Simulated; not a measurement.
# Al₂P (doublet): PBE, BLYP, r2SCAN, PBE0, B3LYP, wB97M-V, B2PLYP, RPA-PBE over vertical spin and charge gaps, cc-pVTZ, part 2 of 3

Gaussian basis; cc-pVTZ, all electrons in the functionals, frozen cores in the correlation of double hybrids and RPA. Earlier steps stand in the parts before.

### 16 B3LYP, charge 0, doublet

in.yaml reads:

```yaml
crystal:
  periodic: [false, false, false]
  atoms:
    - {symbol: Al, position_ang: [0.000000, 0.000000, 2.199700]}
    - {symbol: P, position_ang: [0.000000, 0.000000, 0.000000]}
    - {symbol: Al, position_ang: [0.000000, 0.000000, -2.199700]}
basis:
  gaussian: {orbitals: cc-pVTZ}
magnetization: {spin_polarized: true, initial_magnetization: 1}
hamiltonian: {xc: {name: B3LYP}}
```

The run is started by

```console
$ dft run in.yaml --threads 2 --pin off --events-out ev --progress --plain --max-ram 24576MiB --backend cuda --devices 0, --max-vram 18GiB
```

What it wrote (excerpt; [...] marks lines left out):

```text
Functional definition: B3LYP
  name "B3LYP"
  cite "Stephens, Devlin, Chabalowski & Frisch, J. Phys. Chem. 98, 11623 (1994) doi:10.1021/j100096a001"
  cite "Becke, Phys. Rev. A 38, 3098 (1988) doi:10.1103/PhysRevA.38.3098"
  cite "Lee, Yang & Parr, Phys. Rev. B 37, 785 (1988) doi:10.1103/PhysRevB.37.785"
  cite "Vosko, Wilk & Nusair, Can. J. Phys. 58, 1200 (1980) doi:10.1139/p80-159"
[...]
838 factors; their error is unknown
[...]
mean field -22483.49066623 eV, -826.2530421264 hartree, gradient 6.1e-6 eV, S^2 0.760058; 4 other end points of the search recorded, 0 dependent functions left out
reference -22483.49086745 eV, -826.2530495214 hartree; 21, 20 occupied and 81, 82 virtual orbitals, 838 factors
Total energy: -22483.49086745 eV, -826.2530495214 hartree
```

Run time: 14 s. Hardware: 1 × H100 (card shared with other runs) with 2 threads of AMD EPYC 7R13, shared host; peak host memory 0.79 GiB.

From the report: ⟨S²⟩ of the determinant 0.760 (pure doublet: 0.75).

### 17 B3LYP, charge 0, quartet

in.yaml: that of step 16 with these lines changed.

```diff
@@ -8,3 +8,3 @@
   gaussian: {orbitals: cc-pVTZ}
-magnetization: {spin_polarized: true, initial_magnetization: 1}
+magnetization: {spin_polarized: true, initial_magnetization: 3}
 hamiltonian: {xc: {name: B3LYP}}
```

Same command.

What it wrote (excerpt; [...] marks lines left out):

```text
Functional definition: B3LYP
  name "B3LYP"
  cite "Stephens, Devlin, Chabalowski & Frisch, J. Phys. Chem. 98, 11623 (1994) doi:10.1021/j100096a001"
  cite "Becke, Phys. Rev. A 38, 3098 (1988) doi:10.1103/PhysRevA.38.3098"
  cite "Lee, Yang & Parr, Phys. Rev. B 37, 785 (1988) doi:10.1103/PhysRevB.37.785"
  cite "Vosko, Wilk & Nusair, Can. J. Phys. 58, 1200 (1980) doi:10.1139/p80-159"
[...]
838 factors; their error is unknown
[...]
mean field -22481.20677225 eV, -826.1691105708 hartree, gradient 1.7e-5 eV, S^2 3.757331; 10 other end points of the search recorded, 0 dependent functions left out
reference -22481.20696800 eV, -826.1691177646 hartree; 22, 19 occupied and 80, 83 virtual orbitals, 838 factors
Total energy: -22481.20696800 eV, -826.1691177646 hartree
```

Run time: 20 s. Hardware: 1 × H100 (card shared with other runs) with 2 threads of AMD EPYC 7R13, shared host; peak host memory 0.79 GiB.

From the report: ⟨S²⟩ of the determinant 3.757 (pure quartet: 3.75).

From charge 0, doublet: +52.7 kcal/mol.

### 18 B3LYP, charge 1, singlet

in.yaml: that of step 17 with these lines changed.

```diff
@@ -8,3 +8,4 @@
   gaussian: {orbitals: cc-pVTZ}
-magnetization: {spin_polarized: true, initial_magnetization: 3}
+total_charge: 1
+magnetization: {spin_polarized: true, initial_magnetization: 0}
 hamiltonian: {xc: {name: B3LYP}}
```

The run is started by

```console
$ dft run in.yaml --threads 1 --pin off --events-out ev --progress --plain --max-ram 4096MiB --backend cpu
```

What it wrote (excerpt; [...] marks lines left out):

```text
Functional definition: B3LYP
  name "B3LYP"
  cite "Stephens, Devlin, Chabalowski & Frisch, J. Phys. Chem. 98, 11623 (1994) doi:10.1021/j100096a001"
  cite "Becke, Phys. Rev. A 38, 3098 (1988) doi:10.1103/PhysRevA.38.3098"
  cite "Lee, Yang & Parr, Phys. Rev. B 37, 785 (1988) doi:10.1103/PhysRevB.37.785"
  cite "Vosko, Wilk & Nusair, Can. J. Phys. 58, 1200 (1980) doi:10.1139/p80-159"
[...]
838 factors; their error is unknown
[...]
mean field -22475.78216592 eV, -825.9697599653 hartree, gradient 3.8e-6 eV, S^2 0.686990; 20 other end points of the search recorded, 0 dependent functions left out
reference -22475.78237783 eV, -825.9697677528 hartree; 20, 20 occupied and 82, 82 virtual orbitals, 838 factors
Total energy: -22475.78237783 eV, -825.9697677528 hartree
```

Wall time 46 s (1 thread of AMD EPYC 7R13, shared host); peak memory 0.34 GiB.

From the report: ⟨S²⟩ of the determinant 0.687 (pure singlet: 0.00). The determinant is far from a pure spin state, so its energy mixes those of several spin states (harmless only where they are near-degenerate, as at dissociation).

From charge 0, doublet: +177.8 kcal/mol.

### 19 B3LYP, charge 1, triplet

in.yaml: that of step 18 with these lines changed.

```diff
@@ -9,3 +9,3 @@
 total_charge: 1
-magnetization: {spin_polarized: true, initial_magnetization: 0}
+magnetization: {spin_polarized: true, initial_magnetization: 2}
 hamiltonian: {xc: {name: B3LYP}}
```

The run is started by

```console
$ dft run in.yaml --threads 2 --pin off --events-out ev --progress --plain --max-ram 24576MiB --backend cuda --devices 0, --max-vram 18GiB
```

What it wrote (excerpt; [...] marks lines left out):

```text
Functional definition: B3LYP
  name "B3LYP"
  cite "Stephens, Devlin, Chabalowski & Frisch, J. Phys. Chem. 98, 11623 (1994) doi:10.1021/j100096a001"
  cite "Becke, Phys. Rev. A 38, 3098 (1988) doi:10.1103/PhysRevA.38.3098"
  cite "Lee, Yang & Parr, Phys. Rev. B 37, 785 (1988) doi:10.1103/PhysRevB.37.785"
  cite "Vosko, Wilk & Nusair, Can. J. Phys. 58, 1200 (1980) doi:10.1139/p80-159"
[...]
838 factors; their error is unknown
[...]
mean field -22475.80211197 eV, -825.9704929691 hartree, gradient 1.0e-5 eV, S^2 2.009489; 7 other end points of the search recorded, 0 dependent functions left out
reference -22475.80232445 eV, -825.9705007777 hartree; 21, 19 occupied and 81, 83 virtual orbitals, 838 factors
Total energy: -22475.80232445 eV, -825.9705007777 hartree
```

Run time: 6.5 s. Hardware: 1 × H100 (card shared with other runs) with 2 threads of AMD EPYC 7R13, shared host; peak host memory 0.78 GiB.

From the report: ⟨S²⟩ of the determinant 2.009 (pure triplet: 2.00).

From charge 0, doublet: +177.3 kcal/mol.

### 20 wB97M-V, charge 0, doublet

in.yaml: that of step 19 with these lines changed.

```diff
@@ -8,4 +8,4 @@
   gaussian: {orbitals: cc-pVTZ}
-total_charge: 1
-magnetization: {spin_polarized: true, initial_magnetization: 2}
-hamiltonian: {xc: {name: B3LYP}}
+magnetization: {spin_polarized: true, initial_magnetization: 1}
+hamiltonian: {xc: {name: wB97M-V}}
+output: {orbitals: {seedname: orbitals}}
```

The command is unchanged.

What it wrote (excerpt; [...] marks lines left out):

```text
Functional definition: wB97M-V
  name "wB97M-V"
  cite "Mardirossian & Head-Gordon, J. Chem. Phys. 144, 214110 (2016) doi:10.1063/1.4952647"
  cite "Becke, J. Chem. Phys. 107, 8554 (1997) doi:10.1063/1.475007"
  cite "Vydrov & Van Voorhis, J. Chem. Phys. 133, 244103 (2010) doi:10.1063/1.3521275"
  # Of w^i u^j: cxij and so on, Table III.
[...]
  gx(w, u) = 1 - cx + cx01*u + cx10*w
[...]
      + integral(e_c_pw_mod_opposite_spin*gos(b97_w_opposite, b97_u_opposite)) + vv10(b, c)
811 factors; their error is unknown
170 factors; integrals over basis functions are off by at most 7.1e-5 eV
[...]
mean field -22480.48315936 eV, -826.1425182875 hartree, gradient 2.1e-6 eV, S^2 0.762138; 2 other end points of the search recorded, 0 dependent functions left out
reference -22480.48319731 eV, -826.1425196823 hartree; 21, 20 occupied and 81, 82 virtual orbitals, 811 factors
Total energy: -22480.48319731 eV, -826.1425196823 hartree
```

Run time: 19 s. Hardware: 1 × H100 (card shared with other runs) with 2 threads of AMD EPYC 7R13, shared host; peak host memory 0.88 GiB.

From the report: ⟨S²⟩ of the determinant 0.762 (pure doublet: 0.75).

### 21 wB97M-V, charge 0, quartet

in.yaml: that of step 20 with these lines changed.

```diff
@@ -8,3 +8,3 @@
   gaussian: {orbitals: cc-pVTZ}
-magnetization: {spin_polarized: true, initial_magnetization: 1}
+magnetization: {spin_polarized: true, initial_magnetization: 3}
 hamiltonian: {xc: {name: wB97M-V}}
```

Launched as before.

What it wrote (excerpt; [...] marks lines left out):

```text
Functional definition: wB97M-V
  name "wB97M-V"
  cite "Mardirossian & Head-Gordon, J. Chem. Phys. 144, 214110 (2016) doi:10.1063/1.4952647"
  cite "Becke, J. Chem. Phys. 107, 8554 (1997) doi:10.1063/1.475007"
  cite "Vydrov & Van Voorhis, J. Chem. Phys. 133, 244103 (2010) doi:10.1063/1.3521275"
  # Of w^i u^j: cxij and so on, Table III.
[...]
  gx(w, u) = 1 - cx + cx01*u + cx10*w
[...]
      + integral(e_c_pw_mod_opposite_spin*gos(b97_w_opposite, b97_u_opposite)) + vv10(b, c)
811 factors; their error is unknown
170 factors; integrals over basis functions are off by at most 7.1e-5 eV
[...]
mean field -22477.96974308 eV, -826.0501519429 hartree, gradient 1.4e-5 eV, S^2 3.758186; 7 other end points of the search recorded, 0 dependent functions left out
reference -22477.96977892 eV, -826.0501532602 hartree; 22, 19 occupied and 80, 83 virtual orbitals, 811 factors
Total energy: -22477.96977892 eV, -826.0501532602 hartree
```

Wall time 31 s (1 × H100 (card shared with other runs) with 2 threads of AMD EPYC 7R13, shared host); peak host memory 0.89 GiB.

From the report: ⟨S²⟩ of the determinant 3.758 (pure quartet: 3.75).

From charge 0, doublet: +58.0 kcal/mol.

### 22 wB97M-V, charge 1, singlet

in.yaml: that of step 21 with these lines changed.

```diff
@@ -8,3 +8,4 @@
   gaussian: {orbitals: cc-pVTZ}
-magnetization: {spin_polarized: true, initial_magnetization: 3}
+total_charge: 1
+magnetization: {spin_polarized: true, initial_magnetization: 0}
 hamiltonian: {xc: {name: wB97M-V}}
```

The run is started by

```console
$ dft run in.yaml --threads 1 --pin off --events-out ev --progress --plain --max-ram 4096MiB --backend cpu
```

What it wrote (excerpt; [...] marks lines left out):

```text
Functional definition: wB97M-V
  name "wB97M-V"
  cite "Mardirossian & Head-Gordon, J. Chem. Phys. 144, 214110 (2016) doi:10.1063/1.4952647"
  cite "Becke, J. Chem. Phys. 107, 8554 (1997) doi:10.1063/1.475007"
  cite "Vydrov & Van Voorhis, J. Chem. Phys. 133, 244103 (2010) doi:10.1063/1.3521275"
  # Of w^i u^j: cxij and so on, Table III.
[...]
  gx(w, u) = 1 - cx + cx01*u + cx10*w
[...]
      + integral(e_c_pw_mod_opposite_spin*gos(b97_w_opposite, b97_u_opposite)) + vv10(b, c)
811 factors; their error is unknown
170 factors; integrals over basis functions are off by at most 7.1e-5 eV
[...]
mean field -22472.82714009 eV, -825.8611647690 hartree, gradient 3.4e-6 eV, S^2 1.023348; 7 other end points of the search recorded, 0 dependent functions left out
reference -22472.82718156 eV, -825.8611662931 hartree; 20, 20 occupied and 82, 82 virtual orbitals, 811 factors
Total energy: -22472.82718156 eV, -825.8611662931 hartree
```

Wall time 62 s (1 thread of AMD EPYC 7R13, shared host); peak memory 0.47 GiB.

From the report: ⟨S²⟩ of the determinant 1.023 (pure singlet: 0.00). The determinant is far from a pure spin state, so its energy mixes those of several spin states (harmless only where they are near-degenerate, as at dissociation).

From charge 0, doublet: +176.6 kcal/mol.

### 23 wB97M-V, charge 1, triplet

in.yaml: that of step 22 with these lines changed.

```diff
@@ -9,3 +9,3 @@
 total_charge: 1
-magnetization: {spin_polarized: true, initial_magnetization: 0}
+magnetization: {spin_polarized: true, initial_magnetization: 2}
 hamiltonian: {xc: {name: wB97M-V}}
```

The run is started by

```console
$ dft run in.yaml --threads 2 --pin off --events-out ev --progress --plain --max-ram 24576MiB --backend cuda --devices 0, --max-vram 18GiB
```

What it wrote (excerpt; [...] marks lines left out):

```text
Functional definition: wB97M-V
  name "wB97M-V"
  cite "Mardirossian & Head-Gordon, J. Chem. Phys. 144, 214110 (2016) doi:10.1063/1.4952647"
  cite "Becke, J. Chem. Phys. 107, 8554 (1997) doi:10.1063/1.475007"
  cite "Vydrov & Van Voorhis, J. Chem. Phys. 133, 244103 (2010) doi:10.1063/1.3521275"
  # Of w^i u^j: cxij and so on, Table III.
[...]
  gx(w, u) = 1 - cx + cx01*u + cx10*w
[...]
      + integral(e_c_pw_mod_opposite_spin*gos(b97_w_opposite, b97_u_opposite)) + vv10(b, c)
811 factors; their error is unknown
170 factors; integrals over basis functions are off by at most 7.1e-5 eV
[...]
mean field -22472.91362622 eV, -825.8643430756 hartree, gradient 1.7e-5 eV, S^2 2.013397; 6 other end points of the search recorded, 0 dependent functions left out
reference -22472.91366774 eV, -825.8643446015 hartree; 21, 19 occupied and 81, 83 virtual orbitals, 811 factors
Total energy: -22472.91366774 eV, -825.8643446015 hartree
```

Wall time 7 s (1 × H100 (card shared with other runs) with 2 threads of AMD EPYC 7R13, shared host); peak host memory 0.88 GiB.

From the report: ⟨S²⟩ of the determinant 2.013 (pure triplet: 2.00).

From charge 0, doublet: +174.6 kcal/mol.

### 24 B2PLYP, charge 0, doublet

in.yaml reads:

```yaml
crystal:
  periodic: [false, false, false]
  atoms:
    - {symbol: Al, position_ang: [0.000000, 0.000000, 2.199700]}
    - {symbol: P, position_ang: [0.000000, 0.000000, 0.000000]}
    - {symbol: Al, position_ang: [0.000000, 0.000000, -2.199700]}
basis:
  gaussian: {orbitals: cc-pVTZ}
magnetization: {spin_polarized: true, initial_magnetization: 1}
hamiltonian: {xc: {name: B2PLYP}}
correlation: {electrons: outside_noble_gas}
```

Same command.

What it wrote (excerpt; [...] marks lines left out):

```text
Functional definition: B2PLYP
  name "B2PLYP"
  cite "Grimme, J. Chem. Phys. 124, 034108 (2006) doi:10.1063/1.2148954"
  cite "Becke, Phys. Rev. A 38, 3098 (1988) doi:10.1103/PhysRevA.38.3098"
  cite "Lee, Yang & Parr, Phys. Rev. B 37, 785 (1988) doi:10.1103/PhysRevB.37.785"
[...]
642 factors; integrals over basis functions are off by at most 1.0e-3 eV
[...]
mean field -22469.77289283 eV, -825.7489232523 hartree, gradient 9.8e-6 eV, S^2 0.777767; 9 other end points of the search recorded, 0 dependent functions left out
15 core orbitals not correlated: weight in the atoms' cores, before any rotation towards them, 1.000 or more for the frozen orbitals, at most 0.000 for the correlated occupied ones
reference -22469.77301998 eV, -825.7489279250 hartree; 6, 5 occupied and 81, 82 virtual orbitals, 642 factors
second order -9.37533523 eV of doubles, -0.00000000 eV of singles
Total energy: -22472.30436049 eV, -825.8419529730 hartree
```

It took 17 s on 1 × H100 (card shared with other runs) with 2 threads of AMD EPYC 7R13, shared host; peak host memory 0.77 GiB.

From the report: ⟨S²⟩ of the determinant 0.778 (pure doublet: 0.75).

### 25 B2PLYP, charge 0, quartet

in.yaml: that of step 24 with these lines changed.

```diff
@@ -8,3 +8,3 @@
   gaussian: {orbitals: cc-pVTZ}
-magnetization: {spin_polarized: true, initial_magnetization: 1}
+magnetization: {spin_polarized: true, initial_magnetization: 3}
 hamiltonian: {xc: {name: B2PLYP}}
```

Same command.

What it wrote (excerpt; [...] marks lines left out):

```text
Functional definition: B2PLYP
  name "B2PLYP"
  cite "Grimme, J. Chem. Phys. 124, 034108 (2006) doi:10.1063/1.2148954"
  cite "Becke, Phys. Rev. A 38, 3098 (1988) doi:10.1103/PhysRevA.38.3098"
  cite "Lee, Yang & Parr, Phys. Rev. B 37, 785 (1988) doi:10.1103/PhysRevB.37.785"
[...]
642 factors; integrals over basis functions are off by at most 1.0e-3 eV
[...]
mean field -22467.68610594 eV, -825.6722352489 hartree, gradient 2.4e-6 eV, S^2 3.762069; 9 other end points of the search recorded, 0 dependent functions left out
15 core orbitals not correlated: weight in the atoms' cores, before any rotation towards them, 1.000 or more for the frozen orbitals, at most 0.000 for the correlated occupied ones
reference -22467.68623197 eV, -825.6722398802 hartree; 7, 4 occupied and 80, 83 virtual orbitals, 642 factors
second order -7.92465791 eV of doubles, -0.00000000 eV of singles
Total energy: -22469.82588961 eV, -825.7508708480 hartree
```

It took 18 s on 1 × H100 (card shared with other runs) with 2 threads of AMD EPYC 7R13, shared host; peak host memory 0.77 GiB.

From the report: ⟨S²⟩ of the determinant 3.762 (pure quartet: 3.75).

From charge 0, doublet: +57.2 kcal/mol.

### 26 B2PLYP, charge 1, singlet

in.yaml: that of step 25 with these lines changed.

```diff
@@ -8,3 +8,4 @@
   gaussian: {orbitals: cc-pVTZ}
-magnetization: {spin_polarized: true, initial_magnetization: 3}
+total_charge: 1
+magnetization: {spin_polarized: true, initial_magnetization: 0}
 hamiltonian: {xc: {name: B2PLYP}}
```

The run is started by

```console
$ dft run in.yaml --threads 1 --pin off --events-out ev --progress --plain --max-ram 4096MiB --backend cpu
```

What it wrote (excerpt; [...] marks lines left out):

```text
Functional definition: B2PLYP
  name "B2PLYP"
  cite "Grimme, J. Chem. Phys. 124, 034108 (2006) doi:10.1063/1.2148954"
  cite "Becke, Phys. Rev. A 38, 3098 (1988) doi:10.1103/PhysRevA.38.3098"
  cite "Lee, Yang & Parr, Phys. Rev. B 37, 785 (1988) doi:10.1103/PhysRevB.37.785"
[...]
642 factors; integrals over basis functions are off by at most 1.0e-3 eV
[...]
mean field -22462.55192304 eV, -825.4835575071 hartree, gradient 2.1e-6 eV, S^2 1.048931; 13 other end points of the search recorded, 0 dependent functions left out
15 core orbitals not correlated: weight in the atoms' cores, before any rotation towards them, 1.000 or more for the frozen orbitals, at most 0.000 for the correlated occupied ones
reference -22462.55205725 eV, -825.4835624394 hartree; 5, 5 occupied and 82, 82 virtual orbitals, 642 factors
second order -7.29336666 eV of doubles, -0.00000000 eV of singles
Total energy: -22464.52126625 eV, -825.5559295353 hartree
```

It took 47 s on 1 thread of AMD EPYC 7R13, shared host; peak memory 0.33 GiB.

From the report: ⟨S²⟩ of the determinant 1.049 (pure singlet: 0.00). The determinant is far from a pure spin state, so its energy mixes those of several spin states (harmless only where they are near-degenerate, as at dissociation).

From charge 0, doublet: +179.5 kcal/mol.

### 27 B2PLYP, charge 1, triplet

in.yaml: that of step 26 with these lines changed.

```diff
@@ -9,3 +9,3 @@
 total_charge: 1
-magnetization: {spin_polarized: true, initial_magnetization: 0}
+magnetization: {spin_polarized: true, initial_magnetization: 2}
 hamiltonian: {xc: {name: B2PLYP}}
```

The run is started by

```console
$ dft run in.yaml --threads 2 --pin off --events-out ev --progress --plain --max-ram 24576MiB --backend cuda --devices 0, --max-vram 18GiB
```

What it wrote (excerpt; [...] marks lines left out):

```text
Functional definition: B2PLYP
  name "B2PLYP"
  cite "Grimme, J. Chem. Phys. 124, 034108 (2006) doi:10.1063/1.2148954"
  cite "Becke, Phys. Rev. A 38, 3098 (1988) doi:10.1103/PhysRevA.38.3098"
  cite "Lee, Yang & Parr, Phys. Rev. B 37, 785 (1988) doi:10.1103/PhysRevB.37.785"
[...]
642 factors; integrals over basis functions are off by at most 1.0e-3 eV
[...]
mean field -22462.58386339 eV, -825.4847312934 hartree, gradient 2.3e-6 eV, S^2 2.025974; 10 other end points of the search recorded, 0 dependent functions left out
15 core orbitals not correlated: weight in the atoms' cores, before any rotation towards them, 1.000 or more for the frozen orbitals, at most 0.000 for the correlated occupied ones
reference -22462.58399742 eV, -825.4847362188 hartree; 6, 4 occupied and 81, 83 virtual orbitals, 642 factors
second order -7.46306976 eV of doubles, -0.00000000 eV of singles
Total energy: -22464.59902625 eV, -825.5587871627 hartree
```

Run time: 5 s. Hardware: 1 × H100 (card shared with other runs) with 2 threads of AMD EPYC 7R13, shared host; peak host memory 0.77 GiB.

From the report: ⟨S²⟩ of the determinant 2.026 (pure triplet: 2.00).

From charge 0, doublet: +177.7 kcal/mol.

### 28 RPA-PBE, charge 0, doublet

in.yaml reads:

```yaml
crystal:
  periodic: [false, false, false]
  atoms:
    - {symbol: Al, position_ang: [0.000000, 0.000000, 2.199700]}
    - {symbol: P, position_ang: [0.000000, 0.000000, 0.000000]}
    - {symbol: Al, position_ang: [0.000000, 0.000000, -2.199700]}
basis:
  gaussian: {orbitals: cc-pVTZ}
magnetization: {spin_polarized: true, initial_magnetization: 1}
hamiltonian: {xc: {name: PBE}}
correlation: {method: rpa, electrons: outside_noble_gas}
```

Same command.

What it wrote (excerpt; [...] marks lines left out):

```text
Functional definition: PBE
  name "PBE"
  cite "Perdew, Burke & Ernzerhof, Phys. Rev. Lett. 77, 3865 (1996) doi:10.1103/PhysRevLett.77.3865"
  parent pbe
[...]
642 factors; integrals over basis functions are off by at most 1.0e-3 eV
[...]
mean field -22470.48456470 eV, -825.7750767113 hartree, gradient 4.5e-6 eV, S^2 0.757316; 5 other end points of the search recorded, 0 dependent functions left out
15 core orbitals not correlated: weight in the atoms' cores, before any rotation towards them, 1.000 or more for the frozen orbitals, at most 0.000 for the correlated occupied ones
reference -22436.42585731 eV, -824.5234423003 hartree; 6, 5 occupied and 81, 82 virtual orbitals, 642 factors
Total energy: -22449.51049558 eV, -825.0042938877 hartree
```

Wall time 12 s (1 × H100 (card shared with other runs) with 2 threads of AMD EPYC 7R13, shared host); peak host memory 0.85 GiB.

From the report: ⟨S²⟩ of the determinant 0.757 (pure doublet: 0.75).

### 29 RPA-PBE, charge 0, quartet

in.yaml: that of step 28 with these lines changed.

```diff
@@ -8,3 +8,3 @@
   gaussian: {orbitals: cc-pVTZ}
-magnetization: {spin_polarized: true, initial_magnetization: 1}
+magnetization: {spin_polarized: true, initial_magnetization: 3}
 hamiltonian: {xc: {name: PBE}}
```

Same command.

What it wrote (excerpt; [...] marks lines left out):

```text
Functional definition: PBE
  name "PBE"
  cite "Perdew, Burke & Ernzerhof, Phys. Rev. Lett. 77, 3865 (1996) doi:10.1103/PhysRevLett.77.3865"
  parent pbe
[...]
642 factors; integrals over basis functions are off by at most 1.0e-3 eV
[...]
mean field -22468.29132655 eV, -825.6944766960 hartree, gradient 1.5e-6 eV, S^2 3.756532; 13 other end points of the search recorded, 0 dependent functions left out
15 core orbitals not correlated: weight in the atoms' cores, before any rotation towards them, 1.000 or more for the frozen orbitals, at most 0.000 for the correlated occupied ones
reference -22434.66648595 eV, -824.4587865955 hartree; 7, 4 occupied and 80, 83 virtual orbitals, 642 factors
Total energy: -22447.27525146 eV, -824.9221501816 hartree
```

It took 21 s on 1 × H100 (card shared with other runs) with 2 threads of AMD EPYC 7R13, shared host; peak host memory 0.85 GiB.

From the report: ⟨S²⟩ of the determinant 3.757 (pure quartet: 3.75).

From charge 0, doublet: +51.5 kcal/mol.

(Part 2 of 3 ends here.)
